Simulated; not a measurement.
**SiP₂H (doublet): one geometry, many settings at a displaced geometry (v1)**

Aim: run SiP₂H (doublet) at one geometry under a spread of methods and options, and see what each costs and gives.

The runs use an electronic-structure code, Gaussian basis; the settings change from run to run.

17 further runs of the same task are left out: 3 that didn't finish, 14 set aside as unsound or not needed. Runs told in other sessions of the task aren't counted.

## 1. What is computed

The geometry is a PBE0/def2-TZVP stationary point (not a proven minimum) with its atoms shifted at random (size 0.040 Å).

4 atoms, charge 0, spin multiplicity 2.

Atoms are counted from 1 here; the program's logs count them from 0.

Bond lengths: P1–P2 1.924 Å, P2–Si3 2.208 Å, Si3–H4 1.464 Å. Angles: P1–P2–Si3 167.4°, P2–Si3–H4 86.4°.

## 2. CCSD/6-31G

in.yaml

```yaml
crystal:
  periodic: [false, false, false]
  atoms:
    - {symbol: P, position_ang: [-0.013640, -0.066666, 1.964339]}
    - {symbol: P, position_ang: [-0.014473, 0.132940, 0.050327]}
    - {symbol: Si, position_ang: [0.033491, -0.121079, -2.142117]}
    - {symbol: H, position_ang: [-0.069286, 1.337208, -2.221735]}
basis:
  gaussian: {orbitals: 6-31G}
magnetization: {spin_polarized: true, initial_magnetization: 1}
hamiltonian: {xc: {name: PBE}}
correlation: {method: ccsd, electrons: outside_noble_gas}
scf: {omitted_lower_state_checks: [cluster_reference]}
```

The run is started by

```console
> dft run in.yaml --threads 1 --pin off --events-out ev --progress --plain --max-ram 2393MiB
```

What it wrote, cut to the lines that bear on the results:

```text
Functional definition: PBE
  name "PBE"
  cite "Perdew, Burke & Ernzerhof, Phys. Rev. Lett. 77, 3865 (1996) doi:10.1103/PhysRevLett.77.3865"
  parent pbe
[...]
452 factors; integrals over basis functions are off by at most 2.0e-4 eV
[...]
mean field -26453.33644805 eV, -972.1421837502 hartree, gradient 7.9e-6 eV, S^2 0.759388; 4 other end points of the search recorded, 0 dependent functions left out
15 core orbitals not correlated: weight in the atoms' cores, before any rotation towards them, 1.000 or more for the frozen orbitals, at most 0.000 for the correlated occupied ones
reference -26414.65555338 eV, -970.7206870903 hartree; 8, 7 occupied and 18, 19 virtual orbitals, 452 factors
second order -5.32861054 eV of doubles, -0.44881804 eV of singles
cycle   1  -5.32011930 eV  change    4.4e-1 eV  update   1.3e-1
[...]
cycle  14  -5.76236075 eV  change    3.4e-6 eV  update   4.6e-6
WARN: the results are in doubt because among natural orbitals full CI differs from the method by -0.120 eV
Total energy: -26420.41791414 eV, -970.9324499421 hartree
In doubt: among natural orbitals full CI differs from the method by -0.120 eV
Checks for a lower state left out: cluster_reference
```

Wall time 3.4 s (1 thread of Arm Neoverse V1, shared host).

From the report: ⟨S²⟩ of the determinant 0.759 (pure doublet: 0.75); correlation -5.7624 eV; T1 0.025; largest double amplitude 0.09. The orbitals are Kohn-Sham ones, so correlation energy and T1 don't compare with those on Hartree-Fock orbitals. The program marks this result as in doubt; its last lines say why.

## 3. CASCI(3,5)/6-31G

in.yaml

```yaml
crystal:
  periodic: [false, false, false]
  atoms:
    - {symbol: P, position_ang: [-0.013640, -0.066666, 1.964339]}
    - {symbol: P, position_ang: [-0.014473, 0.132940, 0.050327]}
    - {symbol: Si, position_ang: [0.033491, -0.121079, -2.142117]}
    - {symbol: H, position_ang: [-0.069286, 1.337208, -2.221735]}
basis:
  gaussian: {orbitals: 6-31G}
magnetization: {spin_polarized: false, initial_magnetization: 1}
correlation: {active_space: {window: {electrons: 3, orbitals: 5}, fixed_orbitals: true, states: [{multiplicity: 2, weights: [1, 0.5, 1, 0.5]}], root: 3}}
scf: {lower_state_search: light}
```

Launched as before.

What it wrote:

```text
Functional definition: HF
  name "HF"
  cite "Fock, Z. Phys. 61, 126 (1930) doi:10.1007/BF01340294"
  parent pbe
  exchange = exact_x
  correlation = 0
817 factors; integrals over basis functions are off by at most 4.1e-8 eV
mean field evaluation 1: about -26414.7286 eV, gradient 8.4e0 eV
mean field evaluation 2: about -26414.7361 eV, gradient 8.4e0 eV
mean field evaluation 4: about -26415.2076 eV, gradient 3.1e0 eV
mean field evaluation 8: about -26415.3511 eV, gradient 4.5e-1 eV
mean field evaluation 16: about -26415.3709 eV, gradient 2.7e-6 eV
mean field evaluation 32: about -26415.3053 eV, gradient 2.1e0 eV
mean field -26415.37094003 eV, -970.7469770647 hartree, gradient 2.7e-6 eV, S^2 0.750000; 7 other end points of the search recorded, 0 dependent functions left out
reference -26415.37094003 eV, -970.7469770647 hartree; 23, 22 occupied and 18, 19 virtual orbitals, 817 factors
state -26415.73030097 eV, -970.7601833355 hartree
state -26413.99859509 eV, -970.6965443184 hartree
state -26413.27700717 eV, -970.6700264514 hartree
state -26412.83419316 eV, -970.6537533365 hartree
Total energy: -26412.83419316 eV, -970.6537533365 hartree
```

Wall time 1.4 s (1 thread of Arm Neoverse V1, shared host).

From the report: 50 determinants; active occupations (of the averaged states) 1.59, 0.97, 0.25, 0.19, 0.00.

## 4. CCSD on ROHF/cc-pVDZ

in.yaml

```yaml
crystal:
  periodic: [false, false, false]
  atoms:
    - {symbol: P, position_ang: [-0.013640, -0.066666, 1.964339]}
    - {symbol: P, position_ang: [-0.014473, 0.132940, 0.050327]}
    - {symbol: Si, position_ang: [0.033491, -0.121079, -2.142117]}
    - {symbol: H, position_ang: [-0.069286, 1.337208, -2.221735]}
basis:
  gaussian: {orbitals: cc-pVDZ}
magnetization: {spin_polarized: false, initial_magnetization: 1}
correlation: {method: ccsd, electrons: outside_noble_gas}
scf: {lower_state_search: full}
output: {forces: true}
```

The command is unchanged.

What it wrote, cut to the lines that bear on the results:

```text
Functional definition: HF
  name "HF"
  cite "Fock, Z. Phys. 61, 126 (1930) doi:10.1007/BF01340294"
  parent pbe
[...]
613 factors; integrals over basis functions are off by at most 1.4e-3 eV
[...]
mean field -26419.33595206 eV, -970.8926885689 hartree, gradient 2.1e-6 eV, S^2 0.750000; 14 other end points of the search recorded, 0 dependent functions left out
[...]
determinant -26419.33595206 eV, -970.8926885689 hartree, with singles and doubles -26428.99109415 eV, -971.2475084964 hartree
determinant -26418.17464130 eV, -970.8500111857 hartree, with singles and doubles -26427.49551574 eV, -971.1925470038 hartree
determinant -26416.24167854 eV, -970.7789761145 hartree, with singles and doubles -26426.30442256 eV, -971.1487751366 hartree
unrestricted determinant -26419.90015454 eV, -970.9134226280 hartree, S^2 1.3583
15 core orbitals not correlated: weight in the atoms' cores, before any rotation towards them, 1.000 or more for the frozen orbitals, at most 0.000 for the correlated occupied ones
reference -26419.33595206 eV, -970.8926885689 hartree; 8, 7 occupied and 36, 37 virtual orbitals, 613 factors
second order -8.60846415 eV of doubles, -0.11167494 eV of singles
cycle   1  -9.65334928 eV  change    1.8e-3 eV  update   4.6e-3
[...]
cycle  17  -9.65744949 eV  change   -1.9e-8 eV  update   1.4e-7
WARN: the results are in doubt because among natural orbitals full CI differs from the method by -0.080 eV
[...]
Total energy: -26428.99340154 eV, -971.2475932916 hartree
Atom 0 at    -0.013640    -0.066666     1.964339 Å, force    -0.000162    -0.098544     0.793513 eV/Å
Atom 1 at    -0.014473     0.132940     0.050327 Å, force    -0.004859     0.123234    -0.451182 eV/Å
Atom 2 at     0.033491    -0.121079    -2.142117 Å, force     0.086947    -1.186906    -0.235644 eV/Å
Atom 3 at    -0.069286     1.337208    -2.221735 Å, force    -0.081926     1.162215    -0.106687 eV/Å
Dipole moment:    -0.003907     0.051032     0.071725 e Å
In doubt: among natural orbitals full CI differs from the method by -0.080 eV
```

It took 26 s on 1 thread of Arm Neoverse V1, shared host.

From the report: correlation -9.6574 eV; T1 0.048; largest double amplitude 0.09. The program marks this result as in doubt; its last lines say why.

## 5. HF (ROHF)/STO-3G

Edit in.yaml of step 4 so:

```diff
@@ -8,6 +8,5 @@
 basis:
-  gaussian: {orbitals: cc-pVDZ}
+  gaussian: {orbitals: STO-3G}
 magnetization: {spin_polarized: false, initial_magnetization: 1}
-correlation: {method: ccsd, electrons: outside_noble_gas}
-scf: {lower_state_search: full}
-output: {forces: true}
+hamiltonian: {xc: hf}
+output: {forces: true, orbitals: {seedname: orbitals}}
```

Launched as before.

What it wrote, cut to the lines that bear on the results:

```text
Functional definition: HF
  name "HF"
  cite "Fock, Z. Phys. 61, 126 (1930) doi:10.1007/BF01340294"
  parent pbe
[...]
298 factors; integrals over basis functions are off by at most 1.6e-5 eV
[...]
mean field -26118.60755920 eV, -959.8411239727 hartree, gradient 4.1e-5 eV, S^2 0.750000; 4 other end points of the search recorded, 0 dependent functions left out
[...]
reference -26118.60755920 eV, -959.8411239727 hartree; 23, 22 occupied and 5, 6 virtual orbitals, 298 factors
Total energy: -26118.60755920 eV, -959.8411239727 hartree
Atom 0 at    -0.013640    -0.066666     1.964339 Å, force     0.013737     0.097534    -1.273738 eV/Å
Atom 1 at    -0.014473     0.132940     0.050327 Å, force     0.045596    -0.594081    -1.231729 eV/Å
Atom 2 at     0.033491    -0.121079    -2.142117 Å, force    -0.074692     0.601935     2.856148 eV/Å
Atom 3 at    -0.069286     1.337208    -2.221735 Å, force     0.015359    -0.105388    -0.350681 eV/Å
Dipole moment:     0.007580    -0.033869    -0.205895 e Å
```

Wall time 0.63 s (1 thread of Arm Neoverse V1, shared host).

## 6. CCSD(T) on UHF/STO-3G

Edit in.yaml of step 5 so:

```diff
@@ -9,4 +9,3 @@
   gaussian: {orbitals: STO-3G}
-magnetization: {spin_polarized: false, initial_magnetization: 1}
-hamiltonian: {xc: hf}
-output: {forces: true, orbitals: {seedname: orbitals}}
+magnetization: {spin_polarized: true, initial_magnetization: 1}
+correlation: {method: ccsd_t, electrons: outside_noble_gas, diis_vectors: 2}
```

Same command.

What it wrote, cut to the lines that bear on the results:

```text
Functional definition: HF
  name "HF"
  cite "Fock, Z. Phys. 61, 126 (1930) doi:10.1007/BF01340294"
  parent pbe
[...]
298 factors; integrals over basis functions are off by at most 1.6e-5 eV
[...]
mean field -26119.85587204 eV, -959.8869986232 hartree, gradient 1.4e-6 eV, S^2 1.814852; 10 other end points of the search recorded, 0 dependent functions left out
determinant -26119.85587204 eV, -959.8869986232 hartree, with singles and doubles -26123.38639257 eV, -960.0167428595 hartree
determinant -26119.03678882 eV, -959.8568978701 hartree, with singles and doubles -26123.18030606 eV, -960.0091693201 hartree
determinant -26118.96766504 eV, -959.8543576181 hartree, with singles and doubles -26123.49844811 eV, -960.0208608247 hartree
determinant -26118.28103588 eV, -959.8291244618 hartree, with singles and doubles -26121.78884461 eV, -959.9580340548 hartree
[...]
determinant -26119.85587204 eV, -959.8869986232 hartree, with singles and doubles -26123.48683447 eV, -960.0204340313 hartree
determinant -26119.03678882 eV, -959.8568978701 hartree, with singles and doubles -26123.35799765 eV, -960.0156993657 hartree
determinant -26118.96766504 eV, -959.8543576181 hartree, with singles and doubles -26123.54223069 eV, -960.0224698049 hartree
determinant -26118.90277204 eV, -959.8519728444 hartree, with singles and doubles -26123.48206668 eV, -960.0202588183 hartree
15 core orbitals not correlated: weight in the atoms' cores, before any rotation towards them, 0.999 or more for the frozen orbitals, at most 0.000 for the correlated occupied ones
reference -26119.85587204 eV, -959.8869986232 hartree; 8, 7 occupied and 5, 6 virtual orbitals, 298 factors
second order -1.97618925 eV of doubles, -0.00000000 eV of singles
cycle   1  -3.63096045 eV  change    2.0e-6 eV  update   2.8e-6
perturbative correction -0.11009898 eV, -0.0040460630 hartree
Total energy: -26123.59693147 eV, -960.0244800216 hartree
```

It took 2.7 s on 1 thread of Arm Neoverse V1, shared host.

From the report: ⟨S²⟩ of the determinant 1.815 (pure doublet: 0.75); correlation -3.7411 eV; T1 0.093; largest double amplitude 0.16. The determinant of CCSD(T) (⟨S²⟩ 1.81) is far from a pure spin state, so its energy mixes those of several spin states; high orders of coupled cluster remove much of that, low ones don't.

## 7. MRCISD+Q(relaxed)(7,6)/6-31G

in.yaml

```yaml
crystal:
  periodic: [false, false, false]
  atoms:
    - {symbol: P, position_ang: [-0.013640, -0.066666, 1.964339]}
    - {symbol: P, position_ang: [-0.014473, 0.132940, 0.050327]}
    - {symbol: Si, position_ang: [0.033491, -0.121079, -2.142117]}
    - {symbol: H, position_ang: [-0.069286, 1.337208, -2.221735]}
basis:
  gaussian: {orbitals: 6-31G}
magnetization: {spin_polarized: false, initial_magnetization: 1}
correlation: {method: fic_mrcisd_q_relaxed, electrons: valence, active_space: {window: {electrons: 7, orbitals: 6}, states: [{multiplicity: 2, weights: [1, 1, 0.5, 1]}]}}
scf: {lower_state_search: light}
```

Launched as before.

What it wrote, cut to the lines that bear on the results:

```text
Functional definition: HF
  name "HF"
  cite "Fock, Z. Phys. 61, 126 (1930) doi:10.1007/BF01340294"
  parent pbe
[...]
817 factors; integrals over basis functions are off by at most 4.1e-8 eV
[...]
mean field -26415.37094003 eV, -970.7469770647 hartree, gradient 2.7e-6 eV, S^2 0.750000; 7 other end points of the search recorded, 0 dependent functions left out
reference -26415.37094003 eV, -970.7469770647 hartree; 23, 22 occupied and 18, 19 virtual orbitals, 817 factors
state -26416.97787242 eV, -970.8060307407 hartree
state -26415.48476577 eV, -970.7511600832 hartree
state -26415.23987410 eV, -970.7421604804 hartree
state -26414.98483470 eV, -970.7327879553 hartree
contracted CI cycle   1: correlation -0.00000000 eV, -0.0000000000 hartree, residual 1.20e1 eV
contracted CI cycle   2: correlation -3.31662376 eV, -0.1218836752 hartree, residual 2.61e0 eV
[...]
contracted CI cycle  20: correlation -3.45091202 eV, -0.1268186776 hartree, residual 5.86e-3 eV
contracted CI cycle  21: correlation -3.45091353 eV, -0.1268187331 hartree, residual 4.06e-3 eV
contracted CI cycle  22: correlation -3.45091453 eV, -0.1268187697 hartree, residual 3.95e-3 eV
contracted CI cycle  23: correlation -3.45091750 eV, -0.1268188789 hartree, residual 1.03e-2 eV
contracted CI cycle  24: correlation -3.45089394 eV, -0.1268180132 hartree, residual 3.40e-2 eV
contracted CI cycle  25: correlation -3.45090817 eV, -0.1268185361 hartree, residual 6.19e-3 eV
contracted CI cycle  26: correlation -3.45090938 eV, -0.1268185808 hartree, residual 2.55e-3 eV
contracted CI cycle  27: correlation -3.45090963 eV, -0.1268185899 hartree, residual 1.25e-3 eV
contracted CI cycle  28: correlation -3.45090969 eV, -0.1268185922 hartree, residual 6.31e-4 eV
state -26414.98483470 eV, -970.7327879553 hartree; corrected -26418.77408147 eV, -970.8720402058 hartree
Total energy: -26419.58185070 eV, -970.9017251774 hartree
```

Wall time 6 s (1 thread of Arm Neoverse V1, shared host).

From the report: 300 determinants; active occupations (of the averaged states) 1.92, 1.88, 1.71, 0.74, 0.48, 0.28.

## 8. HF (UHF)/cc-pVDZ

in.yaml

```yaml
crystal:
  periodic: [false, false, false]
  atoms:
    - {symbol: P, position_ang: [-0.013640, -0.066666, 1.964339]}
    - {symbol: P, position_ang: [-0.014473, 0.132940, 0.050327]}
    - {symbol: Si, position_ang: [0.033491, -0.121079, -2.142117]}
    - {symbol: H, position_ang: [-0.069286, 1.337208, -2.221735]}
basis:
  gaussian: {orbitals: cc-pVDZ}
magnetization: {spin_polarized: true, initial_magnetization: 1}
hamiltonian: {xc: hf}
output: {forces: true, orbitals: {seedname: orbitals}}
```

Same command.

What it wrote, cut to the lines that bear on the results:

```text
Functional definition: HF
  name "HF"
  cite "Fock, Z. Phys. 61, 126 (1930) doi:10.1007/BF01340294"
  parent pbe
[...]
613 factors; integrals over basis functions are off by at most 1.4e-3 eV
[...]
mean field -26419.90015454 eV, -970.9134226280 hartree, gradient 2.7e-5 eV, S^2 1.358294; 6 other end points of the search recorded, 0 dependent functions left out
[...]
reference -26419.90015454 eV, -970.9134226280 hartree; 23, 22 occupied and 36, 37 virtual orbitals, 613 factors
Total energy: -26419.90015454 eV, -970.9134226280 hartree
Atom 0 at    -0.013640    -0.066666     1.964339 Å, force     0.005423    -0.213426     1.457821 eV/Å
Atom 1 at    -0.014473     0.132940     0.050327 Å, force    -0.013725     0.247316    -1.053429 eV/Å
Atom 2 at     0.033491    -0.121079    -2.142117 Å, force     0.080612    -1.073399    -0.247570 eV/Å
Atom 3 at    -0.069286     1.337208    -2.221735 Å, force    -0.072310     1.039509    -0.156823 eV/Å
Dipole moment:    -0.006701     0.075590     0.176719 e Å
```

It took 4 s on 1 thread of Arm Neoverse V1, shared host.

From the report: ⟨S²⟩ of the determinant 1.358 (pure doublet: 0.75). The determinant of HF (⟨S²⟩ 1.36) is far from a pure spin state, so its energy mixes those of several spin states; that is harmless only where they are near-degenerate.

## 9. HF (UHF)/cc-pVDZ

Edit in.yaml of step 8 so:

```diff
@@ -11,2 +11,3 @@
 hamiltonian: {xc: hf}
+scf: {lower_state_search: light}
 output: {forces: true, orbitals: {seedname: orbitals}}
```

Same command.

What it wrote, cut to the lines that bear on the results:

```text
Functional definition: HF
  name "HF"
  cite "Fock, Z. Phys. 61, 126 (1930) doi:10.1007/BF01340294"
  parent pbe
[...]
613 factors; integrals over basis functions are off by at most 1.4e-3 eV
[...]
mean field -26419.90015454 eV, -970.9134226280 hartree, gradient 2.7e-5 eV, S^2 1.358294; 6 other end points of the search recorded, 0 dependent functions left out
[...]
reference -26419.90015454 eV, -970.9134226280 hartree; 23, 22 occupied and 36, 37 virtual orbitals, 613 factors
Total energy: -26419.90015454 eV, -970.9134226280 hartree
Atom 0 at    -0.013640    -0.066666     1.964339 Å, force     0.005423    -0.213426     1.457821 eV/Å
Atom 1 at    -0.014473     0.132940     0.050327 Å, force    -0.013725     0.247316    -1.053429 eV/Å
Atom 2 at     0.033491    -0.121079    -2.142117 Å, force     0.080612    -1.073399    -0.247570 eV/Å
Atom 3 at    -0.069286     1.337208    -2.221735 Å, force    -0.072310     1.039509    -0.156823 eV/Å
Dipole moment:    -0.006701     0.075590     0.176719 e Å
```

Run time: 3.9 s. Hardware: 1 thread of Arm Neoverse V1, shared host.

From the report: ⟨S²⟩ of the determinant 1.358 (pure doublet: 0.75). The determinant of HF (⟨S²⟩ 1.36) is far from a pure spin state, so its energy mixes those of several spin states; that is harmless only where they are near-degenerate.

## 10. BCCD/cc-pVDZ

Edit in.yaml of step 9 so:

```diff
@@ -10,4 +10,5 @@
 magnetization: {spin_polarized: true, initial_magnetization: 1}
-hamiltonian: {xc: hf}
-scf: {lower_state_search: light}
-output: {forces: true, orbitals: {seedname: orbitals}}
+hamiltonian: {xc: {name: PBE0}}
+correlation: {method: bccd, electrons: outside_noble_gas}
+accuracy: high
+output: {forces: true}
```

Launched as before.

What it wrote, cut to the lines that bear on the results:

```text
Functional definition: PBE0
  name "PBE0"
  cite "Adamo & Barone, J. Chem. Phys. 110, 6158 (1999) doi:10.1063/1.478522"
  cite "Perdew, Burke & Ernzerhof, Phys. Rev. Lett. 77, 3865 (1996) doi:10.1103/PhysRevLett.77.3865"
  parent pbe
[...]
1226 factors; integrals over basis functions are off by at most 3.5e-9 eV
[...]
mean field -26458.69122012 eV, -972.3389679943 hartree, gradient 6.7e-8 eV, S^2 0.785478; 2 other end points of the search recorded, 0 dependent functions left out
15 core orbitals not correlated: weight in the atoms' cores, before any rotation towards them, 1.000 or more for the frozen orbitals, at most 0.000 for the correlated occupied ones
reference -26419.14032536 eV, -970.8854994206 hartree; 8, 7 occupied and 36, 37 virtual orbitals, 1226 factors
second order -9.06787404 eV of doubles, -0.27813013 eV of singles
cycle   1  -9.22700917 eV  change    1.1e-1 eV  update   1.3e-1
[...]
cycle  34  -9.73772360 eV  change  -9.1e-11 eV  update   1.3e-9
WARN: the results are in doubt because among natural orbitals full CI differs from the method by -0.097 eV
[...]
Total energy: -26428.87804896 eV, -971.2433541623 hartree
Atom 0 at    -0.013640    -0.066666     1.964339 Å, force    -0.000272    -0.092528     0.730341 eV/Å
Atom 1 at    -0.014473     0.132940     0.050327 Å, force    -0.006106     0.127503    -0.334310 eV/Å
Atom 2 at     0.033491    -0.121079    -2.142117 Å, force     0.088768    -1.202162    -0.294426 eV/Å
Atom 3 at    -0.069286     1.337208    -2.221735 Å, force    -0.082390     1.167187    -0.101604 eV/Å
Dipole moment:    -0.004190     0.051615     0.088625 e Å
In doubt: among natural orbitals full CI differs from the method by -0.097 eV
```

It took 57 s on 1 thread of Arm Neoverse V1, shared host; peak memory 0.45 GiB.

From the report: ⟨S²⟩ of the determinant 0.785 (pure doublet: 0.75); correlation -9.7377 eV; largest double amplitude 0.08. Mind the lines of doubt at the end of the log.

## 11. All runs side by side

 † marks a result that the program doubts.

```csv
level,correlated,functions,energy (eV),time
CCSD/6-31G (on PBE orbitals) †,outside noble gas,41,-26420.4179,3.4 s
"CASCI(3,5)/6-31G (excited root 3 of an average)",,41,-26412.8342,1.4 s
CCSD on ROHF/cc-pVDZ †,outside noble gas,59,-26428.9934,26 s
HF (ROHF)/STO-3G,,28,-26118.6076,0.63 s
CCSD(T) on UHF/STO-3G,outside noble gas,28,-26123.5969,2.7 s
"MRCISD+Q(relaxed)(7,6)/6-31G (mean of several states)",valence,41,-26419.5819,6 s
HF (UHF)/cc-pVDZ,,59,-26419.9002,4 s
HF (UHF)/cc-pVDZ,,59,-26419.9002,3.9 s
BCCD/cc-pVDZ (on PBE0 orbitals) †,outside noble gas,59,-26428.8780,57 s
```

## 12. Summary of results

| quantity | value |
| --- | --- |
| runs | 9 |
| quickest | HF (ROHF)/STO-3G, 0.63 s |
| slowest | BCCD/cc-pVDZ (on PBE0 orbitals) †, 57 s |

What this shows: Total energies in different bases, with other cores or another treatment of relativity can't be set against each other. BCCD/cc-pVDZ (on PBE0 orbitals) † took 90 times as long as HF (ROHF)/STO-3G; the jobs differ in more than the method.
